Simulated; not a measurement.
**MgSiH2 (singlet): B3LYP, wB97M-V over a scan of the distance Si1–H3, 6-31G**

Aim: run MgSiH2 (singlet) with these functionals over a scan of the distance Si1–H3, and hold them against the top wave-function level at the same points.

Computed with an electronic-structure code, Gaussian basis. Level: 6-31G, all electrons in the functionals.

Plan: B3LYP, wB97M-V, at 1.216 Å; 1.396 Å; 1.535 Å; 1.714 Å; 1.828 Å; 2.149 Å; 2.408 Å; 2.863 Å; 3.362 Å; 4.217 Å; 5.218 Å.

38 further runs of the same task are left out: 16 for a known fault of the program, 18 that didn't finish, 4 set aside as unsound or not needed. Runs told in other sessions of the task aren't counted.

### 1 The system

The geometry derives from a PBE0/def2-TZVP stationary point (not a proven minimum). One bond is set to the value named and the two fragments are kept rigid.

4 atoms, charge 0, spin multiplicity 1.

Atoms are counted from 1 here; the program's logs count them from 0.

Bond lengths: Si1–Mg2 2.671 Å, Si1–H3 1.535 Å, Mg2–H4 1.719 Å. Angles: Mg2–Si1–H3 87.6°, Si1–Mg2–H4 177.9°.

No dispersion term is added; wB97M-V holds VV10 nonlocal correlation. B3LYP takes the VWN-RPA correlation.

The geometry shown and the zero of energy belong to the point 1.535 Å. The yardstick, FCI, and other wave-function levels (R restricted, U unrestricted, valence and pair active spaces) come from earlier runs.

### 2 B3LYP, 1.216 Å

in.yaml reads:

```yaml
crystal:
  periodic: [false, false, false]
  atoms:
    - {symbol: Si, position_ang: [0.000000, -0.069900, 1.273659]}
    - {symbol: Mg, position_ang: [0.000000, 0.031877, -1.395293]}
    - {symbol: H, position_ang: [0.000000, 1.146094, 1.269776]}
    - {symbol: H, position_ang: [0.000000, 0.032959, -3.113908]}
basis:
  gaussian: {orbitals: 6-31G}
magnetization: {spin_polarized: true, initial_magnetization: 0}
hamiltonian: {xc: {name: B3LYP}}
```

Run with:

```console
dft run in.yaml --threads 1 --pin off --events-out ev --progress --plain --max-ram 2393MiB
```

The program printed (excerpt; [...] marks lines left out):

```text
Functional definition: B3LYP
  name "B3LYP"
  cite "Stephens, Devlin, Chabalowski & Frisch, J. Phys. Chem. 98, 11623 (1994) doi:10.1021/j100096a001"
  cite "Becke, Phys. Rev. A 38, 3098 (1988) doi:10.1103/PhysRevA.38.3098"
  cite "Lee, Yang & Parr, Phys. Rev. B 37, 785 (1988) doi:10.1103/PhysRevB.37.785"
  cite "Vosko, Wilk & Nusair, Can. J. Phys. 58, 1200 (1980) doi:10.1139/p80-159"
[...]
336 factors; integrals over basis functions are off by at most 1.3e-4 eV
[...]
mean field -13350.36613305 eV, -490.6169061863 hartree, gradient 1.9e-5 eV, S^2 0.425341; 8 other end points of the search recorded, 0 dependent functions left out
reference -13350.36636976 eV, -490.6169148852 hartree; 14, 14 occupied and 16, 16 virtual orbitals, 336 factors
Total energy: -13350.36636976 eV, -490.6169148852 hartree
```

Wall time 4.8 s (1 thread of Arm Neoverse V1, shared host).

From the report: ⟨S²⟩ of the determinant 0.425 (pure singlet: 0.00).

### 3 B3LYP, 1.396 Å

in.yaml reads:

```yaml
crystal:
  periodic: [false, false, false]
  atoms:
    - {symbol: Si, position_ang: [0.000000, -0.073235, 1.273670]}
    - {symbol: Mg, position_ang: [0.000000, 0.028542, -1.395282]}
    - {symbol: H, position_ang: [0.000000, 1.322758, 1.269212]}
    - {symbol: H, position_ang: [0.000000, 0.029624, -3.113897]}
basis:
  gaussian: {orbitals: 6-31G}
magnetization: {spin_polarized: true, initial_magnetization: 0}
hamiltonian: {xc: {name: B3LYP}}
```

The command is unchanged.

The program printed (excerpt; [...] marks lines left out):

```text
Functional definition: B3LYP
  name "B3LYP"
  cite "Stephens, Devlin, Chabalowski & Frisch, J. Phys. Chem. 98, 11623 (1994) doi:10.1021/j100096a001"
  cite "Becke, Phys. Rev. A 38, 3098 (1988) doi:10.1103/PhysRevA.38.3098"
  cite "Lee, Yang & Parr, Phys. Rev. B 37, 785 (1988) doi:10.1103/PhysRevB.37.785"
  cite "Vosko, Wilk & Nusair, Can. J. Phys. 58, 1200 (1980) doi:10.1139/p80-159"
[...]
336 factors; integrals over basis functions are off by at most 1.8e-4 eV
[...]
mean field -13351.52358627 eV, -490.6594418076 hartree, gradient 2.0e-5 eV, S^2 0.381762; 4 other end points of the search recorded, 0 dependent functions left out
reference -13351.52382275 eV, -490.6594504980 hartree; 14, 14 occupied and 16, 16 virtual orbitals, 336 factors
Total energy: -13351.52382275 eV, -490.6594504980 hartree
```

It took 3.1 s on 1 thread of Arm Neoverse V1, shared host.

From the report: ⟨S²⟩ of the determinant 0.382 (pure singlet: 0.00).

### 4 B3LYP, 1.535 Å

in.yaml reads:

```yaml
crystal:
  periodic: [false, false, false]
  atoms:
    - {symbol: Si, position_ang: [0.000000, -0.075803, 1.273678]}
    - {symbol: Mg, position_ang: [0.000000, 0.025974, -1.395274]}
    - {symbol: H, position_ang: [0.000000, 1.458820, 1.268777]}
    - {symbol: H, position_ang: [0.000000, 0.027056, -3.113889]}
basis:
  gaussian: {orbitals: 6-31G}
magnetization: {spin_polarized: true, initial_magnetization: 0}
hamiltonian: {xc: {name: B3LYP}}
```

Same command.

The program printed (excerpt; [...] marks lines left out):

```text
Functional definition: B3LYP
  name "B3LYP"
  cite "Stephens, Devlin, Chabalowski & Frisch, J. Phys. Chem. 98, 11623 (1994) doi:10.1021/j100096a001"
  cite "Becke, Phys. Rev. A 38, 3098 (1988) doi:10.1103/PhysRevA.38.3098"
  cite "Lee, Yang & Parr, Phys. Rev. B 37, 785 (1988) doi:10.1103/PhysRevB.37.785"
  cite "Vosko, Wilk & Nusair, Can. J. Phys. 58, 1200 (1980) doi:10.1139/p80-159"
[...]
336 factors; integrals over basis functions are off by at most 2.1e-4 eV
[...]
mean field -13351.76968977 eV, -490.6684859444 hartree, gradient 3.3e-5 eV, S^2 0.356056; 6 other end points of the search recorded, 0 dependent functions left out
reference -13351.76992504 eV, -490.6684945905 hartree; 14, 14 occupied and 16, 16 virtual orbitals, 336 factors
Total energy: -13351.76992504 eV, -490.6684945905 hartree
```

Wall time 3.4 s (1 thread of Arm Neoverse V1, shared host).

From the report: ⟨S²⟩ of the determinant 0.356 (pure singlet: 0.00).

### 5 B3LYP, 1.714 Å

in.yaml reads:

```yaml
crystal:
  periodic: [false, false, false]
  atoms:
    - {symbol: Si, position_ang: [0.000000, -0.079126, 1.273689]}
    - {symbol: Mg, position_ang: [0.000000, 0.022651, -1.395263]}
    - {symbol: H, position_ang: [0.000000, 1.634865, 1.268215]}
    - {symbol: H, position_ang: [0.000000, 0.023733, -3.113878]}
basis:
  gaussian: {orbitals: 6-31G}
magnetization: {spin_polarized: true, initial_magnetization: 0}
hamiltonian: {xc: {name: B3LYP}}
```

Same command.

The program printed (excerpt; [...] marks lines left out):

```text
Functional definition: B3LYP
  name "B3LYP"
  cite "Stephens, Devlin, Chabalowski & Frisch, J. Phys. Chem. 98, 11623 (1994) doi:10.1021/j100096a001"
  cite "Becke, Phys. Rev. A 38, 3098 (1988) doi:10.1103/PhysRevA.38.3098"
  cite "Lee, Yang & Parr, Phys. Rev. B 37, 785 (1988) doi:10.1103/PhysRevB.37.785"
  cite "Vosko, Wilk & Nusair, Can. J. Phys. 58, 1200 (1980) doi:10.1139/p80-159"
[...]
336 factors; integrals over basis functions are off by at most 2.2e-4 eV
[...]
mean field -13351.67574193 eV, -490.6650334252 hartree, gradient 2.7e-5 eV, S^2 0.333263; 5 other end points of the search recorded, 0 dependent functions left out
reference -13351.67597850 eV, -490.6650421189 hartree; 14, 14 occupied and 16, 16 virtual orbitals, 336 factors
Total energy: -13351.67597850 eV, -490.6650421189 hartree
```

Wall time 3.3 s (1 thread of Arm Neoverse V1, shared host).

From the report: ⟨S²⟩ of the determinant 0.333 (pure singlet: 0.00).

From 1.535 Å: +2.2 kcal/mol.

### 6 B3LYP, 1.828 Å

in.yaml reads:

```yaml
crystal:
  periodic: [false, false, false]
  atoms:
    - {symbol: Si, position_ang: [0.000000, -0.081238, 1.273696]}
    - {symbol: Mg, position_ang: [0.000000, 0.020539, -1.395256]}
    - {symbol: H, position_ang: [0.000000, 1.746753, 1.267858]}
    - {symbol: H, position_ang: [0.000000, 0.021621, -3.113871]}
basis:
  gaussian: {orbitals: 6-31G}
magnetization: {spin_polarized: true, initial_magnetization: 0}
hamiltonian: {xc: {name: B3LYP}}
```

The command is unchanged.

The program printed (excerpt; [...] marks lines left out):

```text
Functional definition: B3LYP
  name "B3LYP"
  cite "Stephens, Devlin, Chabalowski & Frisch, J. Phys. Chem. 98, 11623 (1994) doi:10.1021/j100096a001"
  cite "Becke, Phys. Rev. A 38, 3098 (1988) doi:10.1103/PhysRevA.38.3098"
  cite "Lee, Yang & Parr, Phys. Rev. B 37, 785 (1988) doi:10.1103/PhysRevB.37.785"
  cite "Vosko, Wilk & Nusair, Can. J. Phys. 58, 1200 (1980) doi:10.1139/p80-159"
[...]
336 factors; integrals over basis functions are off by at most 2.0e-4 eV
[...]
mean field -13351.49013539 eV, -490.6582125107 hartree, gradient 2.0e-5 eV, S^2 0.324276; 6 other end points of the search recorded, 0 dependent functions left out
reference -13351.49037403 eV, -490.6582212803 hartree; 14, 14 occupied and 16, 16 virtual orbitals, 336 factors
Total energy: -13351.49037403 eV, -490.6582212803 hartree
```

Wall time 3.6 s (1 thread of Arm Neoverse V1, shared host).

From the report: ⟨S²⟩ of the determinant 0.324 (pure singlet: 0.00).

From 1.535 Å: +6.4 kcal/mol.

### 7 B3LYP, 2.149 Å

in.yaml reads:

```yaml
crystal:
  periodic: [false, false, false]
  atoms:
    - {symbol: Si, position_ang: [0.000000, -0.087185, 1.273715]}
    - {symbol: Mg, position_ang: [0.000000, 0.014592, -1.395237]}
    - {symbol: H, position_ang: [0.000000, 2.061804, 1.266852]}
    - {symbol: H, position_ang: [0.000000, 0.015674, -3.113852]}
basis:
  gaussian: {orbitals: 6-31G}
magnetization: {spin_polarized: true, initial_magnetization: 0}
hamiltonian: {xc: {name: B3LYP}}
```

Same command.

The program printed (excerpt; [...] marks lines left out):

```text
Functional definition: B3LYP
  name "B3LYP"
  cite "Stephens, Devlin, Chabalowski & Frisch, J. Phys. Chem. 98, 11623 (1994) doi:10.1021/j100096a001"
  cite "Becke, Phys. Rev. A 38, 3098 (1988) doi:10.1103/PhysRevA.38.3098"
  cite "Lee, Yang & Parr, Phys. Rev. B 37, 785 (1988) doi:10.1103/PhysRevB.37.785"
  cite "Vosko, Wilk & Nusair, Can. J. Phys. 58, 1200 (1980) doi:10.1139/p80-159"
[...]
336 factors; integrals over basis functions are off by at most 2.0e-4 eV
[...]
mean field -13350.77549004 eV, -490.6319497782 hartree, gradient 1.6e-5 eV, S^2 0.315749; 6 other end points of the search recorded, 0 dependent functions left out
reference -13350.77573140 eV, -490.6319586480 hartree; 14, 14 occupied and 16, 16 virtual orbitals, 336 factors
Total energy: -13350.77573140 eV, -490.6319586480 hartree
```

It took 3.7 s on 1 thread of Arm Neoverse V1, shared host.

From the report: ⟨S²⟩ of the determinant 0.316 (pure singlet: 0.00).

From 1.535 Å: +22.9 kcal/mol.

### 8 B3LYP, 2.408 Å

in.yaml reads:

```yaml
crystal:
  periodic: [false, false, false]
  atoms:
    - {symbol: Si, position_ang: [0.000000, -0.091983, 1.273730]}
    - {symbol: Mg, position_ang: [0.000000, 0.009794, -1.395222]}
    - {symbol: H, position_ang: [0.000000, 2.316005, 1.266040]}
    - {symbol: H, position_ang: [0.000000, 0.010876, -3.113837]}
basis:
  gaussian: {orbitals: 6-31G}
magnetization: {spin_polarized: true, initial_magnetization: 0}
hamiltonian: {xc: {name: B3LYP}}
```

The command is unchanged.

The program printed (excerpt; [...] marks lines left out):

```text
Functional definition: B3LYP
  name "B3LYP"
  cite "Stephens, Devlin, Chabalowski & Frisch, J. Phys. Chem. 98, 11623 (1994) doi:10.1021/j100096a001"
  cite "Becke, Phys. Rev. A 38, 3098 (1988) doi:10.1103/PhysRevA.38.3098"
  cite "Lee, Yang & Parr, Phys. Rev. B 37, 785 (1988) doi:10.1103/PhysRevB.37.785"
  cite "Vosko, Wilk & Nusair, Can. J. Phys. 58, 1200 (1980) doi:10.1139/p80-159"
[...]
336 factors; integrals over basis functions are off by at most 1.7e-4 eV
[...]
mean field -13350.16710122 eV, -490.6095919015 hartree, gradient 1.3e-5 eV, S^2 0.319894; 7 other end points of the search recorded, 0 dependent functions left out
reference -13350.16734331 eV, -490.6096007981 hartree; 14, 14 occupied and 16, 16 virtual orbitals, 336 factors
Total energy: -13350.16734331 eV, -490.6096007981 hartree
```

Run time: 3.8 s. Hardware: 1 thread of Arm Neoverse V1, shared host.

From the report: ⟨S²⟩ of the determinant 0.320 (pure singlet: 0.00).

From 1.535 Å: +37.0 kcal/mol.

### 9 B3LYP, 2.863 Å

in.yaml reads:

```yaml
crystal:
  periodic: [false, false, false]
  atoms:
    - {symbol: Si, position_ang: [0.000000, -0.100413, 1.273757]}
    - {symbol: Mg, position_ang: [0.000000, 0.001364, -1.395195]}
    - {symbol: H, position_ang: [0.000000, 2.762573, 1.264614]}
    - {symbol: H, position_ang: [0.000000, 0.002446, -3.113810]}
basis:
  gaussian: {orbitals: 6-31G}
magnetization: {spin_polarized: true, initial_magnetization: 0}
hamiltonian: {xc: {name: B3LYP}}
```

Same command.

The program printed (excerpt; [...] marks lines left out):

```text
Functional definition: B3LYP
  name "B3LYP"
  cite "Stephens, Devlin, Chabalowski & Frisch, J. Phys. Chem. 98, 11623 (1994) doi:10.1021/j100096a001"
  cite "Becke, Phys. Rev. A 38, 3098 (1988) doi:10.1103/PhysRevA.38.3098"
  cite "Lee, Yang & Parr, Phys. Rev. B 37, 785 (1988) doi:10.1103/PhysRevB.37.785"
  cite "Vosko, Wilk & Nusair, Can. J. Phys. 58, 1200 (1980) doi:10.1139/p80-159"
[...]
336 factors; integrals over basis functions are off by at most 2.4e-4 eV
[...]
mean field -13349.32981871 eV, -490.5788223367 hartree, gradient 2.0e-5 eV, S^2 0.726685; 13 other end points of the search recorded, 0 dependent functions left out
reference -13349.33006273 eV, -490.5788313043 hartree; 14, 14 occupied and 16, 16 virtual orbitals, 336 factors
Total energy: -13349.33006273 eV, -490.5788313043 hartree
```

It took 6 s on 1 thread of Arm Neoverse V1, shared host.

From the report: ⟨S²⟩ of the determinant 0.727 (pure singlet: 0.00). The determinant of B3LYP (⟨S²⟩ 0.73) is far from a pure spin state, so its energy mixes those of several spin states; that is harmless only where they are near-degenerate.

From 1.535 Å: +56.3 kcal/mol.

### 10 B3LYP, 3.362 Å

in.yaml reads:

```yaml
crystal:
  periodic: [false, false, false]
  atoms:
    - {symbol: Si, position_ang: [0.000000, -0.109657, 1.273786]}
    - {symbol: Mg, position_ang: [0.000000, -0.007880, -1.395166]}
    - {symbol: H, position_ang: [0.000000, 3.252326, 1.263049]}
    - {symbol: H, position_ang: [0.000000, -0.006798, -3.113781]}
basis:
  gaussian: {orbitals: 6-31G}
magnetization: {spin_polarized: true, initial_magnetization: 0}
hamiltonian: {xc: {name: B3LYP}}
```

The command is unchanged.

The program printed (excerpt; [...] marks lines left out):

```text
Functional definition: B3LYP
  name "B3LYP"
  cite "Stephens, Devlin, Chabalowski & Frisch, J. Phys. Chem. 98, 11623 (1994) doi:10.1021/j100096a001"
  cite "Becke, Phys. Rev. A 38, 3098 (1988) doi:10.1103/PhysRevA.38.3098"
  cite "Lee, Yang & Parr, Phys. Rev. B 37, 785 (1988) doi:10.1103/PhysRevB.37.785"
  cite "Vosko, Wilk & Nusair, Can. J. Phys. 58, 1200 (1980) doi:10.1139/p80-159"
[...]
337 factors; integrals over basis functions are off by at most 2.3e-4 eV
[...]
mean field -13348.93380402 eV, -490.5642690654 hartree, gradient 7.0e-6 eV, S^2 1.076034; 20 other end points of the search recorded, 0 dependent functions left out
reference -13348.93405891 eV, -490.5642784326 hartree; 14, 14 occupied and 16, 16 virtual orbitals, 337 factors
Total energy: -13348.93405891 eV, -490.5642784326 hartree
```

It took 11 s on 1 thread of Arm Neoverse V1, shared host.

From the report: ⟨S²⟩ of the determinant 1.076 (pure singlet: 0.00). The determinant of B3LYP (⟨S²⟩ 1.08) is far from a pure spin state, so its energy mixes those of several spin states; that is harmless only where they are near-degenerate.

From 1.535 Å: +65.4 kcal/mol.

### 11 B3LYP, 4.217 Å

in.yaml reads:

```yaml
crystal:
  periodic: [false, false, false]
  atoms:
    - {symbol: Si, position_ang: [0.000000, -0.125497, 1.273837]}
    - {symbol: Mg, position_ang: [0.000000, -0.023720, -1.395115]}
    - {symbol: H, position_ang: [0.000000, 4.091482, 1.260370]}
    - {symbol: H, position_ang: [0.000000, -0.022638, -3.113730]}
basis:
  gaussian: {orbitals: 6-31G}
magnetization: {spin_polarized: true, initial_magnetization: 0}
hamiltonian: {xc: {name: B3LYP}}
```

Same command.

The program printed (excerpt; [...] marks lines left out):

```text
Functional definition: B3LYP
  name "B3LYP"
  cite "Stephens, Devlin, Chabalowski & Frisch, J. Phys. Chem. 98, 11623 (1994) doi:10.1021/j100096a001"
  cite "Becke, Phys. Rev. A 38, 3098 (1988) doi:10.1103/PhysRevA.38.3098"
  cite "Lee, Yang & Parr, Phys. Rev. B 37, 785 (1988) doi:10.1103/PhysRevB.37.785"
  cite "Vosko, Wilk & Nusair, Can. J. Phys. 58, 1200 (1980) doi:10.1139/p80-159"
[...]
337 factors; integrals over basis functions are off by at most 2.2e-4 eV
[...]
mean field -13348.73872871 eV, -490.5571001801 hartree, gradient 5.7e-6 eV, S^2 1.252423; 21 other end points of the search recorded, 0 dependent functions left out
reference -13348.73899849 eV, -490.5571100944 hartree; 14, 14 occupied and 16, 16 virtual orbitals, 337 factors
Total energy: -13348.73899849 eV, -490.5571100944 hartree
```

Run time: 15 s. Hardware: 1 thread of Arm Neoverse V1, shared host.

From the report: ⟨S²⟩ of the determinant 1.252 (pure singlet: 0.00). The determinant of B3LYP (⟨S²⟩ 1.25) is far from a pure spin state, so its energy mixes those of several spin states; that is harmless only where they are near-degenerate.

From 1.535 Å: +69.9 kcal/mol.

### 12 B3LYP, 5.218 Å

in.yaml reads:

```yaml
crystal:
  periodic: [false, false, false]
  atoms:
    - {symbol: Si, position_ang: [0.000000, -0.144041, 1.273896]}
    - {symbol: Mg, position_ang: [0.000000, -0.042264, -1.395056]}
    - {symbol: H, position_ang: [0.000000, 5.073932, 1.257232]}
    - {symbol: H, position_ang: [0.000000, -0.041182, -3.113671]}
basis:
  gaussian: {orbitals: 6-31G}
magnetization: {spin_polarized: true, initial_magnetization: 0}
hamiltonian: {xc: {name: B3LYP}}
```

The command is unchanged.

The program printed (excerpt; [...] marks lines left out):

```text
Functional definition: B3LYP
  name "B3LYP"
  cite "Stephens, Devlin, Chabalowski & Frisch, J. Phys. Chem. 98, 11623 (1994) doi:10.1021/j100096a001"
  cite "Becke, Phys. Rev. A 38, 3098 (1988) doi:10.1103/PhysRevA.38.3098"
  cite "Lee, Yang & Parr, Phys. Rev. B 37, 785 (1988) doi:10.1103/PhysRevB.37.785"
  cite "Vosko, Wilk & Nusair, Can. J. Phys. 58, 1200 (1980) doi:10.1139/p80-159"
[...]
336 factors; integrals over basis functions are off by at most 2.1e-4 eV
[...]
mean field -13348.70484966 eV, -490.5558551480 hartree, gradient 1.7e-6 eV, S^2 1.274195; 21 other end points of the search recorded, 0 dependent functions left out
reference -13348.70514000 eV, -490.5558658175 hartree; 14, 14 occupied and 16, 16 virtual orbitals, 336 factors
Total energy: -13348.70514000 eV, -490.5558658175 hartree
```

Run time: 19 s. Hardware: 1 thread of Arm Neoverse V1, shared host.

From the report: ⟨S²⟩ of the determinant 1.274 (pure singlet: 0.00). The determinant of B3LYP (⟨S²⟩ 1.27) is far from a pure spin state, so its energy mixes those of several spin states; that is harmless only where they are near-degenerate.

From 1.535 Å: +70.7 kcal/mol.

### 13 wB97M-V, 1.216 Å

in.yaml reads:

```yaml
crystal:
  periodic: [false, false, false]
  atoms:
    - {symbol: Si, position_ang: [0.000000, -0.069900, 1.273659]}
    - {symbol: Mg, position_ang: [0.000000, 0.031877, -1.395293]}
    - {symbol: H, position_ang: [0.000000, 1.146094, 1.269776]}
    - {symbol: H, position_ang: [0.000000, 0.032959, -3.113908]}
basis:
  gaussian: {orbitals: 6-31G}
magnetization: {spin_polarized: true, initial_magnetization: 0}
hamiltonian: {xc: {name: wB97M-V}}
output: {orbitals: {seedname: orbitals}}
```

Launched as before.

The program printed (excerpt; [...] marks lines left out):

```text
Functional definition: wB97M-V
  name "wB97M-V"
  cite "Mardirossian & Head-Gordon, J. Chem. Phys. 144, 214110 (2016) doi:10.1063/1.4952647"
  cite "Becke, J. Chem. Phys. 107, 8554 (1997) doi:10.1063/1.475007"
  cite "Vydrov & Van Voorhis, J. Chem. Phys. 133, 244103 (2010) doi:10.1063/1.3521275"
  # Of w^i u^j: cxij and so on, Table III.
[...]
  gx(w, u) = 1 - cx + cx01*u + cx10*w
[...]
336 factors; integrals over basis functions are off by at most 1.3e-4 eV
154 factors; integrals over basis functions are off by at most 5.9e-5 eV
[...]
mean field -13348.04846343 eV, -490.5317333989 hartree, gradient 7.2e-6 eV, S^2 0.000000; 2 other end points of the search recorded, 0 dependent functions left out
reference -13348.04851479 eV, -490.5317352863 hartree; 14, 14 occupied and 16, 16 virtual orbitals, 336 factors
Total energy: -13348.04851479 eV, -490.5317352863 hartree
```

It took 14 s on 1 thread of Arm Neoverse V1, shared host.

From the report: ⟨S²⟩ of the determinant 0.000 (pure singlet: 0.00).

### 14 wB97M-V, 1.396 Å

in.yaml reads:

```yaml
crystal:
  periodic: [false, false, false]
  atoms:
    - {symbol: Si, position_ang: [0.000000, -0.073235, 1.273670]}
    - {symbol: Mg, position_ang: [0.000000, 0.028542, -1.395282]}
    - {symbol: H, position_ang: [0.000000, 1.322758, 1.269212]}
    - {symbol: H, position_ang: [0.000000, 0.029624, -3.113897]}
basis:
  gaussian: {orbitals: 6-31G}
magnetization: {spin_polarized: true, initial_magnetization: 0}
hamiltonian: {xc: {name: wB97M-V}}
output: {forces: true, orbitals: {seedname: orbitals}}
```

The command is unchanged.

The program printed (excerpt; [...] marks lines left out):

```text
Functional definition: wB97M-V
  name "wB97M-V"
  cite "Mardirossian & Head-Gordon, J. Chem. Phys. 144, 214110 (2016) doi:10.1063/1.4952647"
  cite "Becke, J. Chem. Phys. 107, 8554 (1997) doi:10.1063/1.475007"
  cite "Vydrov & Van Voorhis, J. Chem. Phys. 133, 244103 (2010) doi:10.1063/1.3521275"
  # Of w^i u^j: cxij and so on, Table III.
[...]
  gx(w, u) = 1 - cx + cx01*u + cx10*w
[...]
Total energy: -13349.20851968 eV, -490.5743646795 hartree
Atom 0 at     0.000000    -0.073235     1.273670 Å, force    -0.000000    -3.224862    -0.033187 eV/Å
Atom 1 at     0.000000     0.028542    -1.395282 Å, force     0.000000    -0.063357    -0.005965 eV/Å
Atom 2 at     0.000000     1.322758     1.269212 Å, force     0.000000     3.286704     0.111649 eV/Å
Atom 3 at     0.000000     0.029624    -3.113897 Å, force     0.000000     0.001516    -0.072497 eV/Å
Dipole moment:    -0.000000     0.150102     0.014691 e Å
```

Run time: 14 s. Hardware: 1 thread of Arm Neoverse V1, shared host.

From the report: ⟨S²⟩ of the determinant 0.000 (pure singlet: 0.00).

[end of part 1 of 2]
